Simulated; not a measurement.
# BSiH4 (doublet): one geometry, many settings at distance B1–H4 along a hydrogen transfer = 1.724 Å

Aim: run BSiH4 (doublet) at one geometry under a spread of methods and options, and see what each costs and gives.

Computed with an electronic-structure code, Gaussian basis. Level: the settings change from run to run.

5 further runs of the same task are left out: 4 that didn't finish, 1 set aside as unsound or not needed.

## 1. What is computed

The geometry derives from fragments relaxed apart (PBE0/def2-TZVP) and kept rigid, so it is no stationary point. A hydrogen atom is moved between rigid fragments.

6 atoms, charge 0, spin multiplicity 2.

Atoms are counted from 1 here; the program's logs count them from 0.

Bond lengths: B1–H2 1.193 Å, B1–H3 1.193 Å, H4–Si5 1.652 Å, Si5–H6 1.532 Å. Angles: H2–B1–H3 120.0°, H4–Si5–H6 105.0°.

## 2. HF/6-31G

The input, in.yaml:

```yaml
crystal:
  periodic: [false, false, false]
  atoms:
    - {symbol: B, position_ang: [-2.309755, 0.034738, 0.000000]}
    - {symbol: H, position_ang: [-2.906489, 1.068310, 0.000000]}
    - {symbol: H, position_ang: [-2.906489, -0.998833, 0.000000]}
    - {symbol: H, position_ang: [-0.585755, 0.034738, 0.000000]}
    - {symbol: Si, position_ang: [1.066245, 0.034738, 0.000000]}
    - {symbol: H, position_ang: [1.462679, -1.444775, 0.000000]}
basis:
  gaussian: {orbitals: 6-31G}
magnetization: {spin_polarized: false, initial_magnetization: 1}
hamiltonian: {xc: hf}
output: {orbitals: {seedname: orbitals}}
```

Run with:

```sh
$ dft run in.yaml --threads 1 --pin off --events-out ev --progress --plain --max-ram 2393MiB
```

Standard output:

```text
Functional definition: HF
  name "HF"
  cite "Fock, Z. Phys. 61, 126 (1930) doi:10.1007/BF01340294"
  parent pbe
  exchange = exact_x
  correlation = 0
394 factors; integrals over basis functions are off by at most 2.7e-4 eV
mean field evaluation 1: about -8589.3201 eV, gradient 1.4e1 eV
mean field evaluation 2: about -8589.3168 eV, gradient 1.3e1 eV
mean field evaluation 4: about -8590.4847 eV, gradient 2.4e0 eV
mean field evaluation 8: about -8590.5311 eV, gradient 2.9e-4 eV
mean field evaluation 16: about -8590.2953 eV, gradient 1.0e0 eV
mean field evaluation 32: about -8589.6640 eV, gradient 1.6e0 eV
mean field -8590.53108307 eV, -315.6961944316 hartree, gradient 1.3e-5 eV, S^2 0.750000; 1 other end points of the search recorded, 0 dependent functions left out
reference -8590.53108307 eV, -315.6961944316 hartree; 12, 11 occupied and 18, 19 virtual orbitals, 394 factors
Total energy: -8590.53108307 eV, -315.6961944316 hartree
```

It took 0.39 s on 1 thread of Arm Neoverse N1, shared host.

## 3. HF/cc-pVDZ

in.yaml, as its differences from that of step 2:

```diff
@@ -10,5 +10,6 @@
 basis:
-  gaussian: {orbitals: 6-31G}
-magnetization: {spin_polarized: false, initial_magnetization: 1}
+  gaussian: {orbitals: cc-pVDZ}
+magnetization: {spin_polarized: true, initial_magnetization: 1}
 hamiltonian: {xc: hf}
-output: {orbitals: {seedname: orbitals}}
+accuracy: high
+output: {forces: true, orbitals: {seedname: orbitals}}
```

Launched as before.

Standard output (excerpt; [...] marks lines left out):

```text
Functional definition: HF
  name "HF"
  cite "Fock, Z. Phys. 61, 126 (1930) doi:10.1007/BF01340294"
  parent pbe
[...]
1122 factors; integrals over basis functions are off by at most 3.7e-9 eV
[...]
mean field -8592.17506691 eV, -315.7566097234 hartree, gradient 4.8e-8 eV, S^2 1.258266; 11 other end points of the search recorded, 0 dependent functions left out
[...]
reference -8592.17506691 eV, -315.7566097234 hartree; 12, 11 occupied and 40, 41 virtual orbitals, 1122 factors
Total energy: -8592.17506691 eV, -315.7566097234 hartree
Atom 0 at    -2.309755     0.034738     0.000000 Å, force     0.894027    -0.317258     0.000000 eV/Å
Atom 1 at    -2.906489     1.068310     0.000000 Å, force     0.500476     0.259258    -0.000000 eV/Å
Atom 2 at    -2.906489    -0.998833     0.000000 Å, force     0.375242    -0.198956    -0.000000 eV/Å
Atom 3 at    -0.585755     0.034738     0.000000 Å, force    -2.419654     0.355975     0.000000 eV/Å
Atom 4 at     1.066245     0.034738     0.000000 Å, force     0.785158    -0.316237     0.000000 eV/Å
Atom 5 at     1.462679    -1.444775     0.000000 Å, force    -0.135249     0.217218     0.000000 eV/Å
Dipole moment:    -0.505473     0.033663    -0.000000 e Å
```

Run time: 7 s. Hardware: 1 thread of Arm Neoverse N1, shared host.

From the report: ⟨S²⟩ of the determinant 1.258 (pure doublet: 0.75). The determinant is far from a pure spin state, so its energy mixes those of several spin states (harmless only where they are near-degenerate, as at dissociation).

## 4. CASCI(3,3)/STO-3G

in.yaml, as its differences from that of step 3:

```diff
@@ -10,6 +10,5 @@
 basis:
-  gaussian: {orbitals: cc-pVDZ}
-magnetization: {spin_polarized: true, initial_magnetization: 1}
-hamiltonian: {xc: hf}
-accuracy: high
-output: {forces: true, orbitals: {seedname: orbitals}}
+  gaussian: {orbitals: STO-3G}
+magnetization: {spin_polarized: false, initial_magnetization: 1}
+correlation: {active_space: {window: {electrons: 3, orbitals: 3}, fixed_orbitals: true}}
+scf: {lower_state_search: full}
```

Launched as before.

Standard output:

```text
Functional definition: HF
  name "HF"
  cite "Fock, Z. Phys. 61, 126 (1930) doi:10.1007/BF01340294"
  parent pbe
  exchange = exact_x
  correlation = 0
206 factors; integrals over basis functions are off by at most 3.8e-5 eV
mean field evaluation 1: about -8489.9713 eV, gradient 1.0e1 eV
mean field evaluation 2: about -8490.0017 eV, gradient 1.0e1 eV
mean field evaluation 4: about -8490.9396 eV, gradient 9.0e-1 eV
mean field evaluation 8: about -8490.9741 eV, gradient 1.0e-2 eV
mean field evaluation 16: about -8490.3861 eV, gradient 6.3e-1 eV
mean field evaluation 32: about -8490.3232 eV, gradient 6.8e-1 eV
mean field evaluation 64: about -8424.7019 eV, gradient 6.2e1 eV
mean field evaluation 96: about -8490.9741 eV, gradient 2.7e-6 eV
mean field evaluation 128: about -8483.1498 eV, gradient 3.4e1 eV
mean field -8490.97405076 eV, -312.0375409764 hartree, gradient 1.1e-6 eV, S^2 0.750000; 14 other end points of the search recorded, 0 dependent functions left out
reference -8490.97405076 eV, -312.0375409764 hartree; 12, 11 occupied and 6, 7 virtual orbitals, 206 factors
state -8491.13068963 eV, -312.0432973489 hartree
Total energy: -8491.13068963 eV, -312.0432973489 hartree
```

It took 0.33 s on 1 thread of Arm Neoverse N1, shared host.

From the report: 4 determinants; active occupations 1.96, 1.00, 0.04.

## 5. HF/STO-3G

in.yaml, as its differences from that of step 4:

```diff
@@ -12,3 +12,3 @@
 magnetization: {spin_polarized: false, initial_magnetization: 1}
-correlation: {active_space: {window: {electrons: 3, orbitals: 3}, fixed_orbitals: true}}
-scf: {lower_state_search: full}
+hamiltonian: {xc: hf}
+output: {orbitals: {seedname: orbitals}}
```

Same command.

Standard output:

```text
Functional definition: HF
  name "HF"
  cite "Fock, Z. Phys. 61, 126 (1930) doi:10.1007/BF01340294"
  parent pbe
  exchange = exact_x
  correlation = 0
206 factors; integrals over basis functions are off by at most 3.8e-5 eV
mean field evaluation 1: about -8489.9713 eV, gradient 1.0e1 eV
mean field evaluation 2: about -8490.0017 eV, gradient 1.0e1 eV
mean field evaluation 4: about -8490.9396 eV, gradient 9.0e-1 eV
mean field evaluation 8: about -8490.9741 eV, gradient 1.0e-2 eV
mean field evaluation 16: about -8489.8358 eV, gradient 7.9e0 eV
mean field evaluation 32: about -8490.2531 eV, gradient 4.5e-1 eV
mean field evaluation 64: about -8490.9391 eV, gradient 5.7e-1 eV
mean field -8490.97405076 eV, -312.0375409764 hartree, gradient 1.8e-5 eV, S^2 0.750000; 2 other end points of the search recorded, 0 dependent functions left out
reference -8490.97405076 eV, -312.0375409764 hartree; 12, 11 occupied and 6, 7 virtual orbitals, 206 factors
Total energy: -8490.97405076 eV, -312.0375409764 hartree
```

It took 0.18 s on 1 thread of Arm Neoverse N1, shared host.

## 6. NEVPT4(SD)(9,7)/6-31G

in.yaml, as its differences from that of step 5:

```diff
@@ -10,5 +10,4 @@
 basis:
-  gaussian: {orbitals: STO-3G}
+  gaussian: {orbitals: 6-31G}
 magnetization: {spin_polarized: false, initial_magnetization: 1}
-hamiltonian: {xc: hf}
-output: {orbitals: {seedname: orbitals}}
+correlation: {method: fic_nevpt4_sd, electrons: outside_noble_gas, active_space: {window: {electrons: 9, orbitals: 7}}}
```

Launched as before.

Standard output (excerpt; [...] marks lines left out):

```text
Functional definition: HF
  name "HF"
  cite "Fock, Z. Phys. 61, 126 (1930) doi:10.1007/BF01340294"
  parent pbe
[...]
394 factors; integrals over basis functions are off by at most 2.7e-4 eV
[...]
mean field -8590.53108307 eV, -315.6961944316 hartree, gradient 1.5e-6 eV, S^2 0.750000; 8 other end points of the search recorded, 0 dependent functions left out
reference -8590.53108307 eV, -315.6961944316 hartree; 12, 11 occupied and 18, 19 virtual orbitals, 394 factors
state -8591.66601514 eV, -315.7379024160 hartree
state -8591.66601514 eV, -315.7379024160 hartree; corrected -8594.19998433 eV, -315.8310240662 hartree
state -8591.64743938 eV, -315.7372197695 hartree
state -8591.64743938 eV, -315.7372197695 hartree; corrected -8594.22623940 eV, -315.8319889223 hartree
state -8591.64743938 eV, -315.7372197695 hartree; corrected -8594.22623940 eV, -315.8319889223 hartree
state -8591.33365539 eV, -315.7256884205 hartree
state -8591.33365539 eV, -315.7256884205 hartree; corrected -8594.23451591 eV, -315.8322930784 hartree
state -8591.33365539 eV, -315.7256884205 hartree; corrected -8594.23451591 eV, -315.8322930784 hartree
state -8591.33546122 eV, -315.7257547834 hartree
state -8591.33546122 eV, -315.7257547834 hartree; corrected -8594.22082779 eV, -315.8317900492 hartree
state -8591.33365539 eV, -315.7256884205 hartree; corrected -8594.23451591 eV, -315.8322930784 hartree
the orbitals are reached from a further start. From the first start the search ends at -8591.64742289 eV, -315.7372191634 hartree
WARN: the results are in doubt because another end's mean lies 0.332 eV lower, and its corrected mean 0.035 eV higher
Total energy: -8594.23451591 eV, -315.8322930784 hartree
In doubt: another end's mean lies 0.332 eV lower, and its corrected mean 0.035 eV higher
```

It took 10 s on 1 thread of Arm Neoverse N1, shared host.

From the report: 370 determinants; active occupations 2.00, 2.00, 1.99, 1.89, 0.99, 0.11, 0.03. The program marks this result as in doubt; its last lines say why.

## 7. NEVPT4(SD)(5,5)/STO-3G

in.yaml, as its differences from that of step 6:

```diff
@@ -10,4 +10,4 @@
 basis:
-  gaussian: {orbitals: 6-31G}
+  gaussian: {orbitals: STO-3G}
 magnetization: {spin_polarized: false, initial_magnetization: 1}
-correlation: {method: fic_nevpt4_sd, electrons: outside_noble_gas, active_space: {window: {electrons: 9, orbitals: 7}}}
+correlation: {method: fic_nevpt4_sd, electrons: valence, active_space: {window: {electrons: 5, orbitals: 5}}}
```

Launched as before.

Standard output (excerpt; [...] marks lines left out):

```text
Functional definition: HF
  name "HF"
  cite "Fock, Z. Phys. 61, 126 (1930) doi:10.1007/BF01340294"
  parent pbe
[...]
206 factors; integrals over basis functions are off by at most 3.8e-5 eV
[...]
mean field -8490.97405076 eV, -312.0375409764 hartree, gradient 1.1e-6 eV, S^2 0.750000; 9 other end points of the search recorded, 0 dependent functions left out
reference -8490.97405076 eV, -312.0375409764 hartree; 12, 11 occupied and 6, 7 virtual orbitals, 206 factors
state -8492.31180159 eV, -312.0867024129 hartree
state -8492.31180159 eV, -312.0867024129 hartree; corrected -8493.78061684 eV, -312.1406803777 hartree
state -8491.48667264 eV, -312.0563794833 hartree
state -8491.48667264 eV, -312.0563794833 hartree; corrected -8493.75183293 eV, -312.1396225885 hartree
state -8492.31180159 eV, -312.0867024129 hartree; corrected -8493.78061684 eV, -312.1406803777 hartree
state -8492.19392884 eV, -312.0823706689 hartree
state -8492.19392884 eV, -312.0823706689 hartree; corrected -8493.81702599 eV, -312.1420183891 hartree
state -8492.19392884 eV, -312.0823706689 hartree; corrected -8493.81702599 eV, -312.1420183891 hartree
the orbitals are reached from a further start. From the first start the search ends at -8492.31178279 eV, -312.0867017220 hartree
WARN: the results are in doubt because another end's mean lies 0.118 eV lower, and its corrected mean 0.036 eV higher
Total energy: -8493.81702599 eV, -312.1420183891 hartree
In doubt: another end's mean lies 0.118 eV lower, and its corrected mean 0.036 eV higher
```

It took 1.9 s on 1 thread of Arm Neoverse N1, shared host.

From the report: 48 determinants; active occupations 1.97, 1.94, 1.00, 0.05, 0.05. The program marks this result as in doubt; its last lines say why.

## 8. BCCD/cc-pVDZ

in.yaml, as its differences from that of step 7:

```diff
@@ -10,4 +10,7 @@
 basis:
-  gaussian: {orbitals: STO-3G}
-magnetization: {spin_polarized: false, initial_magnetization: 1}
-correlation: {method: fic_nevpt4_sd, electrons: valence, active_space: {window: {electrons: 5, orbitals: 5}}}
+  gaussian: {orbitals: cc-pVDZ}
+magnetization: {spin_polarized: true, initial_magnetization: 1}
+hamiltonian: {xc: {name: PBE}}
+correlation: {method: bccd, electrons: outside_noble_gas}
+scf: {omitted_lower_state_checks: [cluster_reference]}
+output: {forces: true}
```

Launched as before.

Standard output (excerpt; [...] marks lines left out):

```text
Functional definition: PBE
  name "PBE"
  cite "Perdew, Burke & Ernzerhof, Phys. Rev. Lett. 77, 3865 (1996) doi:10.1103/PhysRevLett.77.3865"
  parent pbe
[...]
490 factors; integrals over basis functions are off by at most 1.8e-3 eV
[...]
mean field -8608.25929392 eV, -316.3476941637 hartree, gradient 3.6e-6 eV, S^2 0.754350; 9 other end points of the search recorded, 0 dependent functions left out
6 core orbitals not correlated: weight in the atoms' cores, before any rotation towards them, 1.000 or more for the frozen orbitals, at most 0.000 for the correlated occupied ones
reference -8590.91030728 eV, -315.7101306644 hartree; 6, 5 occupied and 40, 41 virtual orbitals, 490 factors
second order -5.66201182 eV of doubles, -0.54403674 eV of singles
cycle   1  -6.45765266 eV  change   -8.4e-1 eV  update   1.1e-1
[...]
cycle  25  -7.04783970 eV  change    1.1e-7 eV  update   1.8e-7
WARN: these amplitudes may be one of several solutions (largest doubles amplitude 0.12, level shift 2.13 eV)
[...]
Total energy: -8597.95814698 eV, -315.9691339961 hartree
Atom 0 at    -2.309755     0.034738     0.000000 Å, force     2.212064    -0.352246     0.000000 eV/Å
Atom 1 at    -2.906489     1.068310     0.000000 Å, force     0.445880     0.500012    -0.000000 eV/Å
Atom 2 at    -2.906489    -0.998833     0.000000 Å, force     0.312411    -0.431462     0.000000 eV/Å
Atom 3 at    -0.585755     0.034738     0.000000 Å, force    -3.740854     0.155046    -0.000000 eV/Å
Atom 4 at     1.066245     0.034738     0.000000 Å, force     1.082800     0.281792     0.000000 eV/Å
Atom 5 at     1.462679    -1.444775     0.000000 Å, force    -0.312302    -0.153142     0.000000 eV/Å
Dipole moment:    -0.640787     0.005567     0.000000 e Å
Checks for a lower state left out: cluster_reference
```

Run time: 27 s. Hardware: 1 thread of Arm Neoverse N1, shared host; peak memory 0.27 GiB.

From the report: ⟨S²⟩ of the determinant 0.754 (pure doublet: 0.75); correlation -7.0478 eV; largest double amplitude 0.12. The report flags that the cluster equations may have other roots.

## 9. CCSDT(Q)/B on UHF/6-31G

in.yaml, as its differences from that of step 8:

```diff
@@ -10,7 +10,4 @@
 basis:
-  gaussian: {orbitals: cc-pVDZ}
+  gaussian: {orbitals: 6-31G, point_charges: [{charge: -1.00, position_ang: [6.000, 0.260, -0.022]}]}
 magnetization: {spin_polarized: true, initial_magnetization: 1}
-hamiltonian: {xc: {name: PBE}}
-correlation: {method: bccd, electrons: outside_noble_gas}
-scf: {omitted_lower_state_checks: [cluster_reference]}
-output: {forces: true}
+correlation: {method: ccsdt_q_b, electrons: outside_noble_gas}
```

Launched as before.

Standard output (excerpt; [...] marks lines left out):

```text
Functional definition: HF
  name "HF"
  cite "Fock, Z. Phys. 61, 126 (1930) doi:10.1007/BF01340294"
  parent pbe
[...]
663 factors; integrals over basis functions are off by at most 9.5e-8 eV
[...]
mean field -8590.70299217 eV, -315.7025119745 hartree, gradient 1.5e-6 eV, S^2 1.314703; 20 other end points of the search recorded, 0 dependent functions left out
determinant -8590.70299217 eV, -315.7025119745 hartree, with singles and doubles -8594.13798567 eV, -315.8287456574 hartree
determinant -8590.45979984 eV, -315.6935748213 hartree, with singles and doubles -8593.87430680 eV, -315.8190556377 hartree
determinant -8590.45871460 eV, -315.6935349394 hartree, with singles and doubles -8593.87242451 eV, -315.8189864650 hartree
determinant -8590.43684901 eV, -315.6927313940 hartree, with singles and doubles -8594.13809863 eV, -315.8287498087 hartree
[...]
determinant -8590.22048216 eV, -315.6847800589 hartree, with singles and doubles -8593.62023516 eV, -315.8097186773 hartree
determinant -8590.07518105 eV, -315.6794403415 hartree, with singles and doubles -8593.97842110 eV, -315.8228817675 hartree
determinant -8590.41918532 eV, -315.6920822652 hartree, with singles and doubles -8594.18333190 eV, -315.8304121006 hartree
6 core orbitals not correlated: weight in the atoms' cores, before any rotation towards them, 1.000 or more for the frozen orbitals, at most 0.000 for the correlated occupied ones
reference -8590.70299217 eV, -315.7025119745 hartree; 6, 5 occupied and 18, 19 virtual orbitals, 663 factors
second order -2.33970203 eV of doubles, -0.00000000 eV of singles
cycle   1  -2.91807988 eV  change   -5.8e-1 eV  update   8.0e-2
[...]
cycle  37  -3.66905241 eV  change   -2.1e-7 eV  update   4.4e-7
perturbative correction -0.01542108 eV, -0.0005667144 hartree
Total energy: -8594.38746566 eV, -315.8379138780 hartree
```

Run time: 27 s. Hardware: 1 thread of Arm Neoverse N1, shared host.

From the report: ⟨S²⟩ of the determinant 1.315 (pure doublet: 0.75); correlation -3.6845 eV; T1 0.101; largest double amplitude 0.19. The determinant is far from a pure spin state, so its energy mixes those of several spin states (harmless only where they are near-degenerate, as at dissociation).

## 10. The runs in one table

 † marks a result that the program doubts.

```tsv
level	correlated	functions	energy (eV)	time
HF/6-31G		30	-8590.5311	0.39 s
HF/cc-pVDZ		52	-8592.1751	7 s
CASCI(3,3)/STO-3G		18	-8491.1307	0.33 s
HF/STO-3G		18	-8490.9741	0.18 s
NEVPT4(SD)(9,7)/6-31G †	outside noble gas	30	-8594.2345	10 s
NEVPT4(SD)(5,5)/STO-3G †	valence	18	-8493.8170	1.9 s
BCCD/cc-pVDZ (on PBE orbitals) †	outside noble gas	52	-8597.9581	27 s
CCSDT(Q)/B on UHF/6-31G (beside a point charge)	outside noble gas	30	-8594.3875	27 s
```

## 11. Summary of results

```
quantity                                   value
    runs                                       8
quickest                       HF/STO-3G, 0.18 s
 slowest  BCCD/cc-pVDZ (on PBE orbitals) †, 27 s
```

What this shows: Total energies in different bases, with other cores or another treatment of relativity can't be set against each other. BCCD/cc-pVDZ (on PBE orbitals) † took 150 times as long as HF/STO-3G; the jobs differ in more than the method.
